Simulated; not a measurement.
# SiC (triplet): wave-function methods side by side at distance Si1–C2 = 1.894 Å, 6-31G, part 2 of 2

Gaussian basis; 6-31G, core rule «outside noble gas», up to 6 orbitals frozen. The steps go on from the part before.

### Step 11. CCSDTQ on UHF

in.yaml

```yaml
crystal:
  periodic: [false, false, false]
  atoms:
    - {symbol: Si, position_ang: [0.000000, 0.000000, 0.000000]}
    - {symbol: C, position_ang: [0.000000, 0.000000, 1.894000]}
basis:
  gaussian: {orbitals: 6-31G}
magnetization: {spin_polarized: true, initial_magnetization: 2}
correlation: {method: ccsdtq, electrons: outside_noble_gas}
```

Command:

```bash
dft run in.yaml --threads 1 --pin off --events-out ev --progress --plain --max-ram 2393MiB
```

Standard output (excerpt; [...] marks lines left out):

```text
Functional definition: HF
  name "HF"
  cite "Fock, Z. Phys. 61, 126 (1930) doi:10.1007/BF01340294"
  parent pbe
[...]
457 factors; integrals over basis functions are off by at most 4.8e-8 eV
[...]
mean field -8886.64542623 eV, -326.5781958295 hartree, gradient 9.6e-6 eV, S^2 2.720159; 24 other end points of the search recorded, 0 dependent functions left out
determinant -8886.64542623 eV, -326.5781958295 hartree, with singles and doubles -8889.42158567 eV, -326.6802178070 hartree
determinant -8885.65163707 eV, -326.5416747512 hartree, with singles and doubles -8889.01002436 eV, -326.6650932077 hartree
determinant -8885.49101029 eV, -326.5357718261 hartree, with singles and doubles -8889.39579195 eV, -326.6792699052 hartree
determinant -8885.47845613 eV, -326.5353104693 hartree, with singles and doubles -8888.75371649 eV, -326.6556740675 hartree
[...]
determinant -8885.49101029 eV, -326.5357718261 hartree, with singles and doubles -8889.42905878 eV, -326.6804924386 hartree
determinant -8885.53537863 eV, -326.5374023325 hartree, with singles and doubles -8889.26176443 eV, -326.6743444846 hartree
determinant -8885.44234160 eV, -326.5339832848 hartree, with singles and doubles -8889.43680946 eV, -326.6807772710 hartree
determinant -8885.44234160 eV, -326.5339832848 hartree, with singles and doubles -8889.43659571 eV, -326.6807694157 hartree
6 core orbitals not correlated: weight in the atoms' cores, before any rotation towards them, 1.000 or more for the frozen orbitals, at most 0.000 for the correlated occupied ones
reference -8886.64542623 eV, -326.5781958295 hartree; 5, 3 occupied and 11, 13 virtual orbitals, 457 factors
second order -1.76749702 eV of doubles, -0.00000000 eV of singles
cycle   1  -2.11643885 eV  change   -3.5e-1 eV  update   9.4e-2
[...]
cycle  34  -3.04117646 eV  change    5.6e-7 eV  update   2.1e-7
Total energy: -8889.68660269 eV, -326.6899570029 hartree
```

Run time: 31 s. Hardware: 1 thread of Arm Neoverse V1, shared host.

From the report: ⟨S²⟩ of the determinant 2.720 (pure triplet: 2.00); correlation -3.0412 eV; T1 0.115; largest double amplitude 0.26. The determinant is far from a pure spin state, so its energy mixes those of several spin states (harmless only where they are near-degenerate, as at dissociation).

### Step 12. CASSCF and MRCISD+Q, 4 electrons in 4 orbitals

in.yaml

```yaml
crystal:
  periodic: [false, false, false]
  atoms:
    - {symbol: Si, position_ang: [0.000000, 0.000000, 0.000000]}
    - {symbol: C, position_ang: [0.000000, 0.000000, 1.894000]}
basis:
  gaussian: {orbitals: 6-31G}
magnetization: {spin_polarized: false, initial_magnetization: 2}
correlation: {method: fic_mrcisd_q, electrons: outside_noble_gas, active_space: {window: {electrons: 4, orbitals: 4}}}
```

The command is unchanged.

Standard output (excerpt; [...] marks lines left out):

```text
Functional definition: HF
  name "HF"
  cite "Fock, Z. Phys. 61, 126 (1930) doi:10.1007/BF01340294"
  parent pbe
[...]
267 factors; integrals over basis functions are off by at most 1.1e-4 eV
[...]
mean field -8885.51258594 eV, -326.5365647164 hartree, gradient 5.4e-6 eV, S^2 2.000000; 9 other end points of the search recorded, 0 dependent functions left out
reference -8885.51258594 eV, -326.5365647164 hartree; 11, 9 occupied and 11, 13 virtual orbitals, 267 factors
state -8886.90281356 eV, -326.5876546394 hartree
contracted CI cycle   1: correlation 0.00000000 eV, 0.0000000000 hartree, residual 9.59e0 eV
contracted CI cycle   2: correlation -2.19083201 eV, -0.0805115915 hartree, residual 2.31e0 eV
contracted CI cycle   3: correlation -2.35451712 eV, -0.0865269082 hartree, residual 9.60e-1 eV
contracted CI cycle   4: correlation -2.38401051 eV, -0.0876107703 hartree, residual 4.61e-1 eV
contracted CI cycle   5: correlation -2.39216690 eV, -0.0879105121 hartree, residual 2.47e-1 eV
contracted CI cycle   6: correlation -2.39428733 eV, -0.0879884364 hartree, residual 1.18e-1 eV
contracted CI cycle   7: correlation -2.39468431 eV, -0.0880030251 hartree, residual 4.41e-2 eV
contracted CI cycle   8: correlation -2.39474225 eV, -0.0880051547 hartree, residual 1.71e-2 eV
contracted CI cycle   9: correlation -2.39475080 eV, -0.0880054686 hartree, residual 5.68e-3 eV
contracted CI cycle  10: correlation -2.39475182 eV, -0.0880055061 hartree, residual 1.85e-3 eV
contracted CI cycle  11: correlation -2.39475192 eV, -0.0880055100 hartree, residual 5.41e-4 eV
state -8886.90281356 eV, -326.5876546394 hartree; corrected -8889.54652389 eV, -326.6848092019 hartree
Total energy: -8889.54652389 eV, -326.6848092019 hartree
```

Wall time 0.81 s (1 thread of Arm Neoverse V1, shared host).

From the report: 10 determinants; active occupations 1.70, 1.00, 1.00, 0.30.

### Step 13. CASSCF and NEVPT2, 4 electrons in 4 orbitals

in.yaml, as its differences from that of step 12:

```diff
@@ -8,2 +8,2 @@
 magnetization: {spin_polarized: false, initial_magnetization: 2}
-correlation: {method: fic_mrcisd_q, electrons: outside_noble_gas, active_space: {window: {electrons: 4, orbitals: 4}}}
+correlation: {method: sc_nevpt2, electrons: outside_noble_gas, active_space: {window: {electrons: 4, orbitals: 4}}}
```

Same command.

Standard output (excerpt; [...] marks lines left out):

```text
Functional definition: HF
  name "HF"
  cite "Fock, Z. Phys. 61, 126 (1930) doi:10.1007/BF01340294"
  parent pbe
[...]
267 factors; integrals over basis functions are off by at most 1.1e-4 eV
[...]
mean field -8885.51258594 eV, -326.5365647164 hartree, gradient 5.4e-6 eV, S^2 2.000000; 9 other end points of the search recorded, 0 dependent functions left out
reference -8885.51258594 eV, -326.5365647164 hartree; 11, 9 occupied and 11, 13 virtual orbitals, 267 factors
state -8886.90281356 eV, -326.5876546394 hartree
state -8886.90281356 eV, -326.5876546394 hartree; corrected -8888.75456435 eV, -326.6557052257 hartree
Total energy: -8888.75456435 eV, -326.6557052257 hartree
```

It took 0.54 s on 1 thread of Arm Neoverse V1, shared host.

From the report: 10 determinants; active occupations 1.70, 1.00, 1.00, 0.30.

### Step 14. CASSCF and MRCISD+Q, 8 electrons in 8 orbitals

in.yaml

```yaml
crystal:
  periodic: [false, false, false]
  atoms:
    - {symbol: Si, position_ang: [0.000000, 0.000000, 0.000000]}
    - {symbol: C, position_ang: [0.000000, 0.000000, 1.894000]}
basis:
  gaussian: {orbitals: 6-31G}
magnetization: {spin_polarized: false, initial_magnetization: 2}
correlation: {method: fic_mrcisd_q, electrons: outside_noble_gas, active_space: {window: {electrons: 8, orbitals: 8}, shells: [{species: C, l: s, shell: 2}, {species: C, l: p, shell: 2}, {species: Si, l: s, shell: 3}, {species: Si, l: p, shell: 3}]}}
```

Launched as before.

Standard output (excerpt; [...] marks lines left out):

```text
Functional definition: HF
  name "HF"
  cite "Fock, Z. Phys. 61, 126 (1930) doi:10.1007/BF01340294"
  parent pbe
[...]
457 factors; integrals over basis functions are off by at most 4.8e-8 eV
[...]
mean field -8885.51265256 eV, -326.5365671648 hartree, gradient 5.6e-6 eV, S^2 2.000000; 9 other end points of the search recorded, 0 dependent functions left out
reference -8885.51265256 eV, -326.5365671648 hartree; 11, 9 occupied and 11, 13 virtual orbitals, 457 factors
state -8888.62276762 eV, -326.6508617853 hartree
contracted CI cycle   1: correlation 0.00000000 eV, 0.0000000000 hartree, residual 6.89e0 eV
contracted CI cycle   2: correlation -0.98580582 eV, -0.0362276958 hartree, residual 1.49e0 eV
contracted CI cycle   3: correlation -1.02969816 eV, -0.0378407095 hartree, residual 3.42e-1 eV
contracted CI cycle   4: correlation -1.03194724 eV, -0.0379233615 hartree, residual 8.63e-2 eV
contracted CI cycle   5: correlation -1.03209204 eV, -0.0379286830 hartree, residual 2.06e-2 eV
contracted CI cycle   6: correlation -1.03210076 eV, -0.0379290032 hartree, residual 5.59e-3 eV
contracted CI cycle   7: correlation -1.03210135 eV, -0.0379290251 hartree, residual 1.41e-3 eV
state -8888.62276762 eV, -326.6508617853 hartree; corrected -8889.68172148 eV, -326.6897776216 hartree
Total energy: -8889.68172148 eV, -326.6897776216 hartree
Checks for a lower state left out: starts, orbital_swaps
```

It took 3.2 s on 1 thread of Arm Neoverse V1, shared host.

From the report: 1,216 determinants; active occupations 1.98, 1.93, 1.82, 1.02, 0.96, 0.18, 0.07, 0.03.

### Step 15. CASSCF and MRCISD+Q(relaxed), 8 electrons in 8 orbitals

in.yaml

```yaml
crystal:
  periodic: [false, false, false]
  atoms:
    - {symbol: Si, position_ang: [0.000000, 0.000000, 0.000000]}
    - {symbol: C, position_ang: [0.000000, 0.000000, 1.894000]}
basis:
  gaussian: {orbitals: 6-31G}
magnetization: {spin_polarized: false, initial_magnetization: 2}
correlation: {method: fic_mrcisd_q_relaxed, electrons: outside_noble_gas, active_space: {window: {electrons: 8, orbitals: 8}, shells: [{species: C, l: s, shell: 2}, {species: C, l: p, shell: 2}, {species: Si, l: s, shell: 3}, {species: Si, l: p, shell: 3}]}}
```

The command is unchanged.

Standard output (excerpt; [...] marks lines left out):

```text
Functional definition: HF
  name "HF"
  cite "Fock, Z. Phys. 61, 126 (1930) doi:10.1007/BF01340294"
  parent pbe
[...]
457 factors; integrals over basis functions are off by at most 4.8e-8 eV
[...]
mean field -8885.51265256 eV, -326.5365671648 hartree, gradient 5.6e-6 eV, S^2 2.000000; 9 other end points of the search recorded, 0 dependent functions left out
reference -8885.51265256 eV, -326.5365671648 hartree; 11, 9 occupied and 11, 13 virtual orbitals, 457 factors
state -8888.62276762 eV, -326.6508617853 hartree
contracted CI cycle   1: correlation -0.00000000 eV, -0.0000000000 hartree, residual 6.89e0 eV
contracted CI cycle   2: correlation -0.98580582 eV, -0.0362276958 hartree, residual 1.64e0 eV
contracted CI cycle   3: correlation -1.03869844 eV, -0.0381714635 hartree, residual 5.17e-1 eV
contracted CI cycle   4: correlation -1.04351491 eV, -0.0383484656 hartree, residual 2.07e-1 eV
contracted CI cycle   5: correlation -1.04430254 eV, -0.0383774106 hartree, residual 9.35e-2 eV
contracted CI cycle   6: correlation -1.04448336 eV, -0.0383840556 hartree, residual 4.72e-2 eV
contracted CI cycle   7: correlation -1.04453399 eV, -0.0383859159 hartree, residual 2.74e-2 eV
contracted CI cycle   8: correlation -1.04455136 eV, -0.0383865543 hartree, residual 1.42e-2 eV
contracted CI cycle   9: correlation -1.04455721 eV, -0.0383867695 hartree, residual 9.43e-3 eV
contracted CI cycle  10: correlation -1.04455933 eV, -0.0383868473 hartree, residual 5.84e-3 eV
contracted CI cycle  11: correlation -1.04456036 eV, -0.0383868853 hartree, residual 3.51e-3 eV
contracted CI cycle  12: correlation -1.04456073 eV, -0.0383868986 hartree, residual 1.87e-3 eV
contracted CI cycle  13: correlation -1.04456083 eV, -0.0383869023 hartree, residual 1.12e-3 eV
state -8888.62276762 eV, -326.6508617853 hartree; corrected -8889.69510043 eV, -326.6902692891 hartree
Total energy: -8889.69510043 eV, -326.6902692891 hartree
Checks for a lower state left out: starts, orbital_swaps
```

It took 3.8 s on 1 thread of Arm Neoverse V1, shared host.

From the report: 1,216 determinants; active occupations 1.98, 1.93, 1.82, 1.02, 0.96, 0.18, 0.07, 0.03.

### Step 16. CASSCF and NEVPT2, 8 electrons in 8 orbitals

in.yaml

```yaml
crystal:
  periodic: [false, false, false]
  atoms:
    - {symbol: Si, position_ang: [0.000000, 0.000000, 0.000000]}
    - {symbol: C, position_ang: [0.000000, 0.000000, 1.894000]}
basis:
  gaussian: {orbitals: 6-31G}
magnetization: {spin_polarized: false, initial_magnetization: 2}
correlation: {method: sc_nevpt2, electrons: outside_noble_gas, active_space: {window: {electrons: 8, orbitals: 8}, shells: [{species: C, l: s, shell: 2}, {species: C, l: p, shell: 2}, {species: Si, l: s, shell: 3}, {species: Si, l: p, shell: 3}]}}
```

Launched as before.

Standard output (excerpt; [...] marks lines left out):

```text
Functional definition: HF
  name "HF"
  cite "Fock, Z. Phys. 61, 126 (1930) doi:10.1007/BF01340294"
  parent pbe
[...]
457 factors; integrals over basis functions are off by at most 4.8e-8 eV
[...]
mean field -8885.51265256 eV, -326.5365671648 hartree, gradient 5.6e-6 eV, S^2 2.000000; 9 other end points of the search recorded, 0 dependent functions left out
reference -8885.51265256 eV, -326.5365671648 hartree; 11, 9 occupied and 11, 13 virtual orbitals, 457 factors
state -8888.62276762 eV, -326.6508617853 hartree
state -8888.62276762 eV, -326.6508617853 hartree; corrected -8889.39615855 eV, -326.6792833777 hartree
Total energy: -8889.39615855 eV, -326.6792833777 hartree
Checks for a lower state left out: starts, orbital_swaps
```

It took 2.6 s on 1 thread of Arm Neoverse V1, shared host.

From the report: 1,216 determinants; active occupations 1.98, 1.93, 1.82, 1.02, 0.96, 0.18, 0.07, 0.03.

### Step 17. Full CI

in.yaml

```yaml
crystal:
  periodic: [false, false, false]
  atoms:
    - {symbol: Si, position_ang: [0.000000, 0.000000, 0.000000]}
    - {symbol: C, position_ang: [0.000000, 0.000000, 1.894000]}
basis:
  gaussian: {orbitals: 6-31G}
magnetization: {spin_polarized: false, initial_magnetization: 2}
correlation: {method: fci, electrons: outside_noble_gas}
```

Launched as before.

Standard output (excerpt; [...] marks lines left out):

```text
Functional definition: HF
  name "HF"
  cite "Fock, Z. Phys. 61, 126 (1930) doi:10.1007/BF01340294"
  parent pbe
[...]
457 factors; integrals over basis functions are off by at most 4.8e-8 eV
[...]
mean field -8885.51265256 eV, -326.5365671648 hartree, gradient 5.6e-6 eV, S^2 2.000000; 9 other end points of the search recorded, 0 dependent functions left out
determinant -8885.51265256 eV, -326.5365671648 hartree, with singles and doubles -8889.42978409 eV, -326.6805190933 hartree
determinant -8885.44058994 eV, -326.5339189122 hartree, with singles and doubles -8888.75285200 eV, -326.6556422981 hartree
unrestricted determinant -8886.64542623 eV, -326.5781958295 hartree, S^2 2.7202
6 core orbitals not correlated: weight in the atoms' cores, before any rotation towards them, 1.000 or more for the frozen orbitals, at most 0.000 for the correlated occupied ones
reference -8885.51265256 eV, -326.5365671648 hartree; 5, 3 occupied and 11, 13 virtual orbitals, 457 factors
state -8889.69178851 eV, -326.6901475781 hartree
Total energy: -8889.69178851 eV, -326.6901475781 hartree
```

Wall time 8.5 s (1 thread of Arm Neoverse V1, shared host).

From the report: 827,904 determinants, symmetry B2.

### Step 18. How many determinants matter

Natural occupations of the FCI state about the gap (report; correlated orbitals 1 to 10): 1.968, 1.911, 1.808, 1.014, 0.960, 0.191, 0.074, 0.037, 0.009, 0.007. The count of effectively unpaired electrons, Σ n²(2 − n)², is 2.30; a single determinant of this spin has 2.

### Step 19. All levels against the top one

The yardstick is full CI for this spin, exact in this basis with these frozen cores. Rows without a time come out of other runs: HF, MP2 and CCSD of CCSD(T), CCSDT of CCSDT(Q), CASSCF and MRCISD of the multireference runs.

Differences are taken before rounding.

```tsv
method	energy from the lowest ROHF (kcal/mol)	from FCI (kcal/mol)	time
ROHF	0.00	+96.37	
UHF	-26.12	+70.25	
RMP2	-72.15	+24.23	
UMP2	-66.88	+29.49	
CISD	-83.64	+12.74	0.87 s
RCCSD	-90.53	+5.85	
UCCSD	-91.20	+5.18	
RCCSD(T)	-94.56	+1.82	1.5 s
UCCSD(T)	-94.18	+2.19	2.3 s
BCCD(T)	-94.34	+2.03	1.8 s
RCCSDT	-95.34	+1.03	
UCCSDT	-95.48	+0.89	
CISDTQ	-95.84	+0.53	2.8 s
RCCSDT(Q)	-96.19	+0.19	4.7 s
UCCSDT(Q)	-96.06	+0.31	6 s
RCCSDTQ	-96.24	+0.14	25 s
UCCSDTQ	-96.26	+0.12	31 s
CASSCF pair	-32.06	+64.32	
NEVPT2 pair	-74.76	+21.61	0.54 s
MRCISD pair	-87.28	+9.09	
MRCISD+Q pair	-93.02	+3.35	0.81 s
CASSCF valence	-71.72	+24.65	
NEVPT2 valence	-89.56	+6.82	2.6 s
MRCISD valence	-95.52	+0.85	
MRCISD+Q valence	-96.14	+0.23	3.2 s
MRCISD+Q(relaxed) valence	-96.45	-0.08	3.8 s
FCI	-96.37	0	8.5 s
```

Among the levels timed on like hardware and quicker than the yardstick, those that no quicker one beats, quickest first: NEVPT2 pair (0.54 s, +21.61 kcal/mol); MRCISD+Q pair (0.81 s, +3.35 kcal/mol); RCCSD(T) (1.5 s, +1.82 kcal/mol); CISDTQ (2.8 s, +0.53 kcal/mol); MRCISD+Q valence (3.2 s, +0.23 kcal/mol); MRCISD+Q(relaxed) valence (3.8 s, -0.08 kcal/mol).


### Step 20. Summary of results

This closing draws on all 2 parts.

| quantity | value |
| --- | --- |
| FCI from the ROHF energy | -4.1792 eV |
| RMP2 from FCI | +24.23 kcal/mol |
| UMP2 from FCI | +29.49 kcal/mol |
| RCCSD from FCI | +5.85 kcal/mol |
| RCCSD(T) from FCI | +1.82 kcal/mol |
| UCCSD(T) from FCI | +2.19 kcal/mol |
| RCCSDT(Q) from FCI | +0.19 kcal/mol |
| UCCSDT(Q) from FCI | +0.31 kcal/mol |
| NEVPT2 pair from FCI | +21.61 kcal/mol |
| MRCISD+Q pair from FCI | +3.35 kcal/mol |
| NEVPT2 valence from FCI | +6.82 kcal/mol |
| levels within 1 kcal/mol (43 meV) | UCCSDT, CISDTQ, RCCSDT(Q), UCCSDT(Q), RCCSDTQ, UCCSDTQ, MRCISD valence, MRCISD+Q valence, MRCISD+Q(relaxed) valence |
| T1 diagnostic | 0.075 |
| effectively unpaired electrons | 2.30 |

What this shows: RCCSD(T) lands +1.82 kcal/mol from the yardstick (1.9 % of the correlation energy). MRCISD+Q(relaxed) valence falls below full CI: the +Q correction isn't variational, and the cores differ from full CI's. The occupations show some static correlation. Of the multireference levels listed MRCISD+Q(relaxed) valence comes nearest in total energy (-0.08 kcal/mol), which doesn't show that its space is the better one. These misses are within one basis, not against nature; the frozen cores of restricted and unrestricted runs differ, which can shift their rows.

Levels on UHF freeze UHF's core orbitals, full CI those of ROHF, so the U rows can settle a little off it for that reason alone.

With open shells the CI space here admits some triples and quadruples, so it is larger than plain CISD.

For cost: MRCISD+Q(relaxed) valence gets within 0.08 kcal/mol in 3.8 s, where FCI took 8.5 s; the quickest level in the cost chart, NEVPT2 pair, takes 0.54 s and misses by 21.61 kcal/mol.
